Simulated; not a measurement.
# BSiH₃ (triplet): PBE, r2SCAN, PBE0 over a scan of the distance B1–H4 along a hydrogen transfer, cc-pVDZ, part 2 of 3

Gaussian basis; cc-pVDZ, all electrons in the functionals. The steps go on from the part before.

## 15. r2SCAN, 1.336 Å

The input, in.yaml:

```yaml
crystal:
  periodic: [false, false, false]
  atoms:
    - {symbol: B, position_ang: [-1.989898, 0.000000, 0.000000]}
    - {symbol: H, position_ang: [-2.586632, 1.033571, 0.000000]}
    - {symbol: H, position_ang: [-2.586632, -1.033571, 0.000000]}
    - {symbol: H, position_ang: [-0.653898, 0.000000, 0.000000]}
    - {symbol: Si, position_ang: [0.975102, 0.000000, 0.000000]}
basis:
  gaussian: {orbitals: cc-pVDZ}
magnetization: {spin_polarized: true, initial_magnetization: 2}
hamiltonian: {xc: {name: r2SCAN}}
```

Launch:

```
$ dft run in.yaml --threads 1 --pin off --events-out ev --progress --plain --max-ram 2393MiB
```

Standard output (excerpt; [...] marks lines left out):

```text
Functional definition: r2SCAN
  name "r2SCAN"
  cite "Furness, Kaplan, Ning, Perdew & Sun, J. Phys. Chem. Lett. 11, 8208 (2020) doi:10.1021/acs.jpclett.0c02405"
  cite "Furness, Kaplan, Ning, Perdew & Sun, J. Phys. Chem. Lett. 11, 9248 (2020) doi:10.1021/acs.jpclett.0c03077"
  parent r2scan
[...]
566 factors; their error is unknown
[...]
mean field -8596.66727454 eV, -315.9216953089 hartree, gradient 3.0e-5 eV, S^2 2.013025; 7 other end points of the search recorded, 0 dependent functions left out
reference -8596.66728506 eV, -315.9216956955 hartree; 12, 10 occupied and 35, 37 virtual orbitals, 566 factors
Total energy: -8596.66728506 eV, -315.9216956955 hartree
```

Run time: 3.2 s. Hardware: 1 thread of AMD EPYC 9R45, shared host.

From the report: ⟨S²⟩ of the determinant 2.013 (pure triplet: 2.00).

From 1.194 Å: +0.123 eV.

## 16. r2SCAN, 1.383 Å

The input, in.yaml:

```yaml
crystal:
  periodic: [false, false, false]
  atoms:
    - {symbol: B, position_ang: [-1.991028, 0.000000, 0.000000]}
    - {symbol: H, position_ang: [-2.587762, 1.033571, 0.000000]}
    - {symbol: H, position_ang: [-2.587762, -1.033571, 0.000000]}
    - {symbol: H, position_ang: [-0.608028, 0.000000, 0.000000]}
    - {symbol: Si, position_ang: [0.973972, 0.000000, 0.000000]}
basis:
  gaussian: {orbitals: cc-pVDZ}
magnetization: {spin_polarized: true, initial_magnetization: 2}
hamiltonian: {xc: {name: r2SCAN}}
output: {forces: true}
```

Same command.

Standard output:

```text
Functional definition: r2SCAN
  name "r2SCAN"
  cite "Furness, Kaplan, Ning, Perdew & Sun, J. Phys. Chem. Lett. 11, 8208 (2020) doi:10.1021/acs.jpclett.0c02405"
  cite "Furness, Kaplan, Ning, Perdew & Sun, J. Phys. Chem. Lett. 11, 9248 (2020) doi:10.1021/acs.jpclett.0c03077"
  parent r2scan
  parameter k0 = 0.174
  parameter k1 = 0.065
  parameter a1 = 4.9479
  exchange = r2scan_x(k0 = k0, k1 = k1, a1 = a1)
  correlation = r2scan_c
566 factors; their error is unknown
mean field evaluation 1: about -8591.9589 eV, gradient 2.0e1 eV
mean field evaluation 2: about -8558.4136 eV, gradient 4.9e1 eV
mean field evaluation 4: about -8596.3741 eV, gradient 4.1e0 eV
mean field evaluation 8: about -8596.5626 eV, gradient 1.1e-1 eV
mean field evaluation 16: about -8596.5428 eV, gradient 3.1e-4 eV
mean field evaluation 32: about -8594.3066 eV, gradient 9.0e0 eV
mean field evaluation 64: about -8594.3066 eV, gradient 9.0e0 eV
mean field -8596.54282920 eV, -315.9171220272 hartree, gradient 1.8e-5 eV, S^2 2.013105; 7 other end points of the search recorded, 0 dependent functions left out
the calculation of the forces begins
reference -8596.54283971 eV, -315.9171224133 hartree; 12, 10 occupied and 35, 37 virtual orbitals, 566 factors
Total energy: -8596.54283971 eV, -315.9171224133 hartree
Atom 0 at    -1.991028     0.000000     0.000000 Å, force     1.230631    -0.000000    -0.000000 eV/Å
Atom 1 at    -2.587762     1.033571     0.000000 Å, force     0.428443     0.434079     0.000000 eV/Å
Atom 2 at    -2.587762    -1.033571     0.000000 Å, force     0.428443    -0.434079     0.000000 eV/Å
Atom 3 at    -0.608028     0.000000     0.000000 Å, force    -3.037291     0.000000    -0.000000 eV/Å
Atom 4 at     0.973972     0.000000     0.000000 Å, force     0.949773    -0.000000     0.000000 eV/Å
Dipole moment:    -0.258780    -0.000000     0.000000 e Å
```

Run time: 3.2 s. Hardware: 1 thread of AMD EPYC 9R45, shared host.

From the report: ⟨S²⟩ of the determinant 2.013 (pure triplet: 2.00).

From 1.194 Å: +0.248 eV.

## 17. r2SCAN, 1.430 Å

The input, in.yaml:

```yaml
crystal:
  periodic: [false, false, false]
  atoms:
    - {symbol: B, position_ang: [-1.992158, 0.000000, 0.000000]}
    - {symbol: H, position_ang: [-2.588892, 1.033571, 0.000000]}
    - {symbol: H, position_ang: [-2.588892, -1.033571, 0.000000]}
    - {symbol: H, position_ang: [-0.562158, 0.000000, 0.000000]}
    - {symbol: Si, position_ang: [0.972842, 0.000000, 0.000000]}
basis:
  gaussian: {orbitals: cc-pVDZ}
magnetization: {spin_polarized: true, initial_magnetization: 2}
hamiltonian: {xc: {name: r2SCAN}}
```

Same command.

Standard output (excerpt; [...] marks lines left out):

```text
Functional definition: r2SCAN
  name "r2SCAN"
  cite "Furness, Kaplan, Ning, Perdew & Sun, J. Phys. Chem. Lett. 11, 8208 (2020) doi:10.1021/acs.jpclett.0c02405"
  cite "Furness, Kaplan, Ning, Perdew & Sun, J. Phys. Chem. Lett. 11, 9248 (2020) doi:10.1021/acs.jpclett.0c03077"
  parent r2scan
[...]
566 factors; their error is unknown
[...]
mean field -8596.38199167 eV, -315.9112113568 hartree, gradient 2.3e-5 eV, S^2 2.013193; 7 other end points of the search recorded, 0 dependent functions left out
reference -8596.38200215 eV, -315.9112117421 hartree; 12, 10 occupied and 35, 37 virtual orbitals, 566 factors
Total energy: -8596.38200215 eV, -315.9112117421 hartree
```

Wall time 3.6 s (1 thread of AMD EPYC 9R45, shared host).

From the report: ⟨S²⟩ of the determinant 2.013 (pure triplet: 2.00).

From 1.194 Å: +0.409 eV.

## 18. r2SCAN, 1.478 Å

The input, in.yaml:

```yaml
crystal:
  periodic: [false, false, false]
  atoms:
    - {symbol: B, position_ang: [-1.993313, 0.000000, 0.000000]}
    - {symbol: H, position_ang: [-2.590046, 1.033571, 0.000000]}
    - {symbol: H, position_ang: [-2.590046, -1.033571, 0.000000]}
    - {symbol: H, position_ang: [-0.515313, 0.000000, 0.000000]}
    - {symbol: Si, position_ang: [0.971687, 0.000000, 0.000000]}
basis:
  gaussian: {orbitals: cc-pVDZ}
magnetization: {spin_polarized: true, initial_magnetization: 2}
hamiltonian: {xc: {name: r2SCAN}}
output: {forces: true}
```

Same command.

Standard output:

```text
Functional definition: r2SCAN
  name "r2SCAN"
  cite "Furness, Kaplan, Ning, Perdew & Sun, J. Phys. Chem. Lett. 11, 8208 (2020) doi:10.1021/acs.jpclett.0c02405"
  cite "Furness, Kaplan, Ning, Perdew & Sun, J. Phys. Chem. Lett. 11, 9248 (2020) doi:10.1021/acs.jpclett.0c03077"
  parent r2scan
  parameter k0 = 0.174
  parameter k1 = 0.065
  parameter a1 = 4.9479
  exchange = r2scan_x(k0 = k0, k1 = k1, a1 = a1)
  correlation = r2scan_c
566 factors; their error is unknown
mean field evaluation 1: about -8592.3987 eV, gradient 1.8e1 eV
mean field evaluation 2: about -8562.0512 eV, gradient 4.5e1 eV
mean field evaluation 4: about -8596.0327 eV, gradient 3.9e0 eV
mean field evaluation 8: about -8596.2006 eV, gradient 1.5e-1 eV
mean field evaluation 16: about -8596.1795 eV, gradient 4.0e-4 eV
mean field evaluation 32: about -8594.6510 eV, gradient 1.1e0 eV
mean field evaluation 64: about -8594.9619 eV, gradient 5.7e0 eV
mean field -8596.17948764 eV, -315.9037694712 hartree, gradient 2.3e-5 eV, S^2 2.013293; 8 other end points of the search recorded, 0 dependent functions left out
the calculation of the forces begins
reference -8596.17949811 eV, -315.9037698558 hartree; 12, 10 occupied and 35, 37 virtual orbitals, 566 factors
Total energy: -8596.17949811 eV, -315.9037698558 hartree
Atom 0 at    -1.993313     0.000000     0.000000 Å, force     1.507030    -0.000000    -0.000000 eV/Å
Atom 1 at    -2.590046     1.033571     0.000000 Å, force     0.546113     0.505659     0.000000 eV/Å
Atom 2 at    -2.590046    -1.033571     0.000000 Å, force     0.546113    -0.505659     0.000000 eV/Å
Atom 3 at    -0.515313     0.000000     0.000000 Å, force    -4.640195     0.000000    -0.000000 eV/Å
Atom 4 at     0.971687     0.000000     0.000000 Å, force     2.040940     0.000000     0.000000 eV/Å
Dipole moment:    -0.265851     0.000000     0.000000 e Å
```

Run time: 3.7 s. Hardware: 1 thread of AMD EPYC 9R45, shared host.

From the report: ⟨S²⟩ of the determinant 2.013 (pure triplet: 2.00).

From 1.194 Å: +0.611 eV.

## 19. r2SCAN, 1.525 Å

The input, in.yaml:

```yaml
crystal:
  periodic: [false, false, false]
  atoms:
    - {symbol: B, position_ang: [-1.994443, 0.000000, 0.000000]}
    - {symbol: H, position_ang: [-2.591176, 1.033571, 0.000000]}
    - {symbol: H, position_ang: [-2.591176, -1.033571, 0.000000]}
    - {symbol: H, position_ang: [-0.469443, 0.000000, 0.000000]}
    - {symbol: Si, position_ang: [0.970557, 0.000000, 0.000000]}
basis:
  gaussian: {orbitals: cc-pVDZ}
magnetization: {spin_polarized: true, initial_magnetization: 2}
hamiltonian: {xc: {name: r2SCAN}}
output: {forces: true}
```

The command is unchanged.

Standard output:

```text
Functional definition: r2SCAN
  name "r2SCAN"
  cite "Furness, Kaplan, Ning, Perdew & Sun, J. Phys. Chem. Lett. 11, 8208 (2020) doi:10.1021/acs.jpclett.0c02405"
  cite "Furness, Kaplan, Ning, Perdew & Sun, J. Phys. Chem. Lett. 11, 9248 (2020) doi:10.1021/acs.jpclett.0c03077"
  parent r2scan
  parameter k0 = 0.174
  parameter k1 = 0.065
  parameter a1 = 4.9479
  exchange = r2scan_x(k0 = k0, k1 = k1, a1 = a1)
  correlation = r2scan_c
566 factors; their error is unknown
mean field evaluation 1: about -8586.6887 eV, gradient 2.6e1 eV
mean field evaluation 2: about -8510.9405 eV, gradient 6.8e1 eV
mean field evaluation 4: about -8594.9535 eV, gradient 8.8e0 eV
mean field evaluation 8: about -8595.9580 eV, gradient 4.9e-1 eV
mean field evaluation 16: about -8595.9405 eV, gradient 1.8e-3 eV
mean field evaluation 32: about -8593.4475 eV, gradient 1.1e1 eV
mean field evaluation 64: about -8594.6475 eV, gradient 1.1e0 eV
mean field -8595.94050842 eV, -315.8949871466 hartree, gradient 2.5e-5 eV, S^2 2.013394; 8 other end points of the search recorded, 0 dependent functions left out
the calculation of the forces begins
reference -8595.94051887 eV, -315.8949875307 hartree; 12, 10 occupied and 35, 37 virtual orbitals, 566 factors
Total energy: -8595.94051887 eV, -315.8949875307 hartree
Atom 0 at    -1.994443     0.000000     0.000000 Å, force     1.518991    -0.000000    -0.000000 eV/Å
Atom 1 at    -2.591176     1.033571     0.000000 Å, force     0.603942     0.540579     0.000000 eV/Å
Atom 2 at    -2.591176    -1.033571     0.000000 Å, force     0.603942    -0.540579     0.000000 eV/Å
Atom 3 at    -0.469443     0.000000     0.000000 Å, force    -5.549464    -0.000000    -0.000000 eV/Å
Atom 4 at     0.970557     0.000000     0.000000 Å, force     2.822590     0.000000     0.000000 eV/Å
Dipole moment:    -0.270324     0.000000     0.000000 e Å
```

Run time: 4 s. Hardware: 1 thread of AMD EPYC 9R45, shared host.

From the report: ⟨S²⟩ of the determinant 2.013 (pure triplet: 2.00).

From 1.194 Å: +0.850 eV.

## 20. PBE0, 1.110 Å

The input, in.yaml:

```yaml
crystal:
  periodic: [false, false, false]
  atoms:
    - {symbol: B, position_ang: [-1.984464, 0.000000, 0.000000]}
    - {symbol: H, position_ang: [-2.581198, 1.033571, 0.000000]}
    - {symbol: H, position_ang: [-2.581198, -1.033571, 0.000000]}
    - {symbol: H, position_ang: [-0.874464, 0.000000, 0.000000]}
    - {symbol: Si, position_ang: [0.980536, 0.000000, 0.000000]}
basis:
  gaussian: {orbitals: cc-pVDZ}
magnetization: {spin_polarized: true, initial_magnetization: 2}
hamiltonian: {xc: {name: PBE0}}
output: {forces: true, orbitals: {seedname: orbitals}}
```

Same command.

Standard output:

```text
Functional definition: PBE0
  name "PBE0"
  cite "Adamo & Barone, J. Chem. Phys. 110, 6158 (1999) doi:10.1063/1.478522"
  cite "Perdew, Burke & Ernzerhof, Phys. Rev. Lett. 77, 3865 (1996) doi:10.1103/PhysRevLett.77.3865"
  parent pbe
  parameter a = 0.25
  parameter kappa = 0.804
  parameter beta = 0.06672455060314922
  exchange = (1 - a)*pbe_x(kappa = kappa, mu = beta*pi^2/3) + a*exact_x
  correlation = pbe_c(beta = beta)
445 factors; integrals over basis functions are off by at most 1.2e-3 eV
mean field evaluation 1: about -8587.9021 eV, gradient 2.1e1 eV
mean field evaluation 2: about -8554.5823 eV, gradient 5.3e1 eV
mean field evaluation 4: about -8593.2922 eV, gradient 3.9e0 eV
mean field evaluation 8: about -8593.5460 eV, gradient 4.7e-1 eV
mean field evaluation 16: about -8593.5483 eV, gradient 3.2e-4 eV
mean field -8593.54832175 eV, -315.8070759080 hartree, gradient 6.1e-5 eV, S^2 2.007270; 1 other end points of the search recorded, 0 dependent functions left out
the calculation of the forces begins
reference -8593.54834504 eV, -315.8070767638 hartree; 12, 10 occupied and 35, 37 virtual orbitals, 445 factors
Total energy: -8593.54834504 eV, -315.8070767638 hartree
Atom 0 at    -1.984464     0.000000     0.000000 Å, force    -3.325580     0.000000    -0.000000 eV/Å
Atom 1 at    -2.581198     1.033571     0.000000 Å, force     0.089157     0.279240     0.000000 eV/Å
Atom 2 at    -2.581198    -1.033571     0.000000 Å, force     0.089157    -0.279240    -0.000000 eV/Å
Atom 3 at    -0.874464     0.000000     0.000000 Å, force     3.240919    -0.000000     0.000000 eV/Å
Atom 4 at     0.980536     0.000000     0.000000 Å, force    -0.093652    -0.000000    -0.000000 eV/Å
Dipole moment:    -0.181319     0.000000     0.000000 e Å
```

Run time: 0.72 s. Hardware: 1 thread of AMD EPYC 9R45, shared host.

From the report: ⟨S²⟩ of the determinant 2.007 (pure triplet: 2.00).

## 21. PBE0, 1.194 Å

The input, in.yaml:

```yaml
crystal:
  periodic: [false, false, false]
  atoms:
    - {symbol: B, position_ang: [-1.986471, 0.000000, 0.000000]}
    - {symbol: H, position_ang: [-2.583204, 1.033571, 0.000000]}
    - {symbol: H, position_ang: [-2.583204, -1.033571, 0.000000]}
    - {symbol: H, position_ang: [-0.793006, 0.000000, 0.000000]}
    - {symbol: Si, position_ang: [0.978529, 0.000000, 0.000000]}
basis:
  gaussian: {orbitals: cc-pVDZ}
magnetization: {spin_polarized: true, initial_magnetization: 2}
hamiltonian: {xc: {name: PBE0}}
output: {orbitals: {seedname: orbitals}}
```

The command is unchanged.

Standard output (excerpt; [...] marks lines left out):

```text
Functional definition: PBE0
  name "PBE0"
  cite "Adamo & Barone, J. Chem. Phys. 110, 6158 (1999) doi:10.1063/1.478522"
  cite "Perdew, Burke & Ernzerhof, Phys. Rev. Lett. 77, 3865 (1996) doi:10.1103/PhysRevLett.77.3865"
  parent pbe
[...]
446 factors; integrals over basis functions are off by at most 1.2e-3 eV
[...]
mean field -8593.69938940 eV, -315.8126275418 hartree, gradient 7.0e-5 eV, S^2 2.007575; 1 other end points of the search recorded, 0 dependent functions left out
reference -8593.69941256 eV, -315.8126283928 hartree; 12, 10 occupied and 35, 37 virtual orbitals, 446 factors
Total energy: -8593.69941256 eV, -315.8126283928 hartree
```

Wall time 0.63 s (1 thread of AMD EPYC 9R45, shared host).

From the report: ⟨S²⟩ of the determinant 2.008 (pure triplet: 2.00).

## 22. PBE0, 1.241 Å

The input, in.yaml:

```yaml
crystal:
  periodic: [false, false, false]
  atoms:
    - {symbol: B, position_ang: [-1.987614, 0.000000, 0.000000]}
    - {symbol: H, position_ang: [-2.584347, 1.033571, 0.000000]}
    - {symbol: H, position_ang: [-2.584347, -1.033571, 0.000000]}
    - {symbol: H, position_ang: [-0.746614, 0.000000, 0.000000]}
    - {symbol: Si, position_ang: [0.977386, 0.000000, 0.000000]}
basis:
  gaussian: {orbitals: cc-pVDZ}
magnetization: {spin_polarized: true, initial_magnetization: 2}
hamiltonian: {xc: {name: PBE0}}
output: {forces: true, orbitals: {seedname: orbitals}}
```

Same command.

Standard output:

```text
Functional definition: PBE0
  name "PBE0"
  cite "Adamo & Barone, J. Chem. Phys. 110, 6158 (1999) doi:10.1063/1.478522"
  cite "Perdew, Burke & Ernzerhof, Phys. Rev. Lett. 77, 3865 (1996) doi:10.1103/PhysRevLett.77.3865"
  parent pbe
  parameter a = 0.25
  parameter kappa = 0.804
  parameter beta = 0.06672455060314922
  exchange = (1 - a)*pbe_x(kappa = kappa, mu = beta*pi^2/3) + a*exact_x
  correlation = pbe_c(beta = beta)
446 factors; integrals over basis functions are off by at most 1.2e-3 eV
mean field evaluation 1: about -8589.1651 eV, gradient 1.9e1 eV
mean field evaluation 2: about -8561.1733 eV, gradient 4.7e1 eV
mean field evaluation 4: about -8593.4916 eV, gradient 3.0e0 eV
mean field evaluation 8: about -8593.6857 eV, gradient 1.0e0 eV
mean field evaluation 16: about -8593.6960 eV, gradient 2.9e-4 eV
mean field -8593.69602471 eV, -315.8125038917 hartree, gradient 1.3e-5 eV, S^2 2.007714; 1 other end points of the search recorded, 0 dependent functions left out
the calculation of the forces begins
reference -8593.69604776 eV, -315.8125047387 hartree; 12, 10 occupied and 35, 37 virtual orbitals, 446 factors
Total energy: -8593.69604776 eV, -315.8125047387 hartree
Atom 0 at    -1.987614     0.000000     0.000000 Å, force    -0.061213     0.000000     0.000000 eV/Å
Atom 1 at    -2.584347     1.033571     0.000000 Å, force     0.224509     0.341774    -0.000000 eV/Å
Atom 2 at    -2.584347    -1.033571     0.000000 Å, force     0.224509    -0.341774    -0.000000 eV/Å
Atom 3 at    -0.746614     0.000000     0.000000 Å, force    -0.643912    -0.000000     0.000000 eV/Å
Atom 4 at     0.977386     0.000000     0.000000 Å, force     0.256107    -0.000000    -0.000000 eV/Å
Dipole moment:    -0.252226    -0.000000     0.000000 e Å
```

It took 0.75 s on 1 thread of AMD EPYC 9R45, shared host.

From the report: ⟨S²⟩ of the determinant 2.008 (pure triplet: 2.00).

From 1.194 Å: +0.003 eV.

## 23. PBE0, 1.288 Å

The input, in.yaml:

```yaml
crystal:
  periodic: [false, false, false]
  atoms:
    - {symbol: B, position_ang: [-1.988744, 0.000000, 0.000000]}
    - {symbol: H, position_ang: [-2.585477, 1.033571, 0.000000]}
    - {symbol: H, position_ang: [-2.585477, -1.033571, 0.000000]}
    - {symbol: H, position_ang: [-0.700744, 0.000000, 0.000000]}
    - {symbol: Si, position_ang: [0.976256, 0.000000, 0.000000]}
basis:
  gaussian: {orbitals: cc-pVDZ}
magnetization: {spin_polarized: true, initial_magnetization: 2}
hamiltonian: {xc: {name: PBE0}}
output: {forces: true, orbitals: {seedname: orbitals}}
```

The command is unchanged.

Standard output:

```text
Functional definition: PBE0
  name "PBE0"
  cite "Adamo & Barone, J. Chem. Phys. 110, 6158 (1999) doi:10.1063/1.478522"
  cite "Perdew, Burke & Ernzerhof, Phys. Rev. Lett. 77, 3865 (1996) doi:10.1103/PhysRevLett.77.3865"
  parent pbe
  parameter a = 0.25
  parameter kappa = 0.804
  parameter beta = 0.06672455060314922
  exchange = (1 - a)*pbe_x(kappa = kappa, mu = beta*pi^2/3) + a*exact_x
  correlation = pbe_c(beta = beta)
446 factors; integrals over basis functions are off by at most 1.2e-3 eV
mean field evaluation 1: about -8589.5101 eV, gradient 1.8e1 eV
mean field evaluation 2: about -8562.8149 eV, gradient 4.4e1 eV
mean field evaluation 4: about -8593.4554 eV, gradient 2.5e0 eV
mean field evaluation 8: about -8593.6402 eV, gradient 4.0e-1 eV
mean field evaluation 16: about -8593.6418 eV, gradient 1.7e-4 eV
mean field -8593.64184199 eV, -315.8105127134 hartree, gradient 3.1e-5 eV, S^2 2.007823; 1 other end points of the search recorded, 0 dependent functions left out
the calculation of the forces begins
reference -8593.64186490 eV, -315.8105135554 hartree; 12, 10 occupied and 35, 37 virtual orbitals, 446 factors
Total energy: -8593.64186490 eV, -315.8105135554 hartree
Atom 0 at    -1.988744     0.000000     0.000000 Å, force     0.614007    -0.000000     0.000000 eV/Å
Atom 1 at    -2.585477     1.033571     0.000000 Å, force     0.277466     0.366288    -0.000000 eV/Å
Atom 2 at    -2.585477    -1.033571     0.000000 Å, force     0.277466    -0.366288    -0.000000 eV/Å
Atom 3 at    -0.700744     0.000000     0.000000 Å, force    -1.637923    -0.000000     0.000000 eV/Å
Atom 4 at     0.976256     0.000000     0.000000 Å, force     0.468983    -0.000000    -0.000000 eV/Å
Dipole moment:    -0.274810    -0.000000    -0.000000 e Å
```

It took 0.75 s on 1 thread of AMD EPYC 9R45, shared host.

From the report: ⟨S²⟩ of the determinant 2.008 (pure triplet: 2.00).

From 1.194 Å: +0.058 eV.

## 24. PBE0, 1.336 Å

The input, in.yaml:

```yaml
crystal:
  periodic: [false, false, false]
  atoms:
    - {symbol: B, position_ang: [-1.989898, 0.000000, 0.000000]}
    - {symbol: H, position_ang: [-2.586632, 1.033571, 0.000000]}
    - {symbol: H, position_ang: [-2.586632, -1.033571, 0.000000]}
    - {symbol: H, position_ang: [-0.653898, 0.000000, 0.000000]}
    - {symbol: Si, position_ang: [0.975102, 0.000000, 0.000000]}
basis:
  gaussian: {orbitals: cc-pVDZ}
magnetization: {spin_polarized: true, initial_magnetization: 2}
hamiltonian: {xc: {name: PBE0}}
output: {orbitals: {seedname: orbitals}}
```

The command is unchanged.

Standard output (excerpt; [...] marks lines left out):

```text
Functional definition: PBE0
  name "PBE0"
  cite "Adamo & Barone, J. Chem. Phys. 110, 6158 (1999) doi:10.1063/1.478522"
  cite "Perdew, Burke & Ernzerhof, Phys. Rev. Lett. 77, 3865 (1996) doi:10.1103/PhysRevLett.77.3865"
  parent pbe
[...]
446 factors; integrals over basis functions are off by at most 1.2e-3 eV
[...]
mean field -8593.54135016 eV, -315.8068197069 hartree, gradient 3.0e-5 eV, S^2 2.007908; 1 other end points of the search recorded, 0 dependent functions left out
reference -8593.54137291 eV, -315.8068205428 hartree; 12, 10 occupied and 35, 37 virtual orbitals, 446 factors
Total energy: -8593.54137291 eV, -315.8068205428 hartree
```

Run time: 0.66 s. Hardware: 1 thread of AMD EPYC 9R45, shared host.

From the report: ⟨S²⟩ of the determinant 2.008 (pure triplet: 2.00).

From 1.194 Å: +0.158 eV.

Orbitals, density, ELF and potential are computed afterwards from the orbital file.

Frontier orbitals at PBE0/cc-pVDZ (alpha spin), with the share of their density that lies nearest to each atom:

| orbital | energy (eV) | lies on |
| --- | --- | --- |
| HOMO | -5.36 | Si5 85 %; H4 13 % |
| LUMO | -2.80 | B1 50 %; Si5 19 %; H2, H3 about 12 % each |

ELF in a plane through or near 5 of the atoms.

Values, 10 rows by 14 columns:
```
0.00 0.00 0.00 0.00 0.00 0.00 0.00 0.00 0.00 0.00 0.00 0.00 0.00 0.00
0.00 0.00 0.00 0.00 0.00 0.01 0.01 0.00 0.00 0.02 0.06 0.03 0.00 0.00
0.00 0.00 0.00 0.01 0.70 0.96 0.66 0.01 0.02 0.34 0.67 0.56 0.17 0.00
0.00 0.00 0.00 0.22 1.00 1.00 0.98 0.13 0.05 0.60 0.92 0.89 0.49 0.04
0.00 0.00 0.00 0.07 0.76 0.97 0.53 0.79 0.88 0.36 0.31 0.57 0.62 0.06
0.00 0.00 0.00 0.03 0.36 0.74 0.61 0.90 0.98 0.22 0.74 0.29 0.61 0.06
0.00 0.00 0.00 0.21 0.99 1.00 0.97 0.38 0.34 0.58 0.79 0.91 0.59 0.06
0.00 0.00 0.00 0.12 0.98 1.00 0.96 0.06 0.03 0.53 0.87 0.81 0.38 0.02
0.00 0.00 0.00 0.00 0.18 0.63 0.21 0.00 0.01 0.18 0.42 0.31 0.05 0.00
0.00 0.00 0.00 0.00 0.00 0.00 0.00 0.00 0.00 0.00 0.01 0.00 0.00 0.00
```
The map spans 9.9 Å across and 7.3 Å up, centred on the molecule. Atoms in the plane (x, y in Å): B1 (-0.6, 0.0), H2 (-1.2, 1.0), H3 (-1.2, -1.0), H4 (0.7, 0.0), Si5 (2.3, 0.0).

On the surface of density 0.002 e/bohr³ the electrostatic potential runs from -0.44 V near Si5 to 1.74 V near B1.

The spin density lies nearest to Si5 77 %; H4 15 %.

(Part 2 of 3 ends here.)
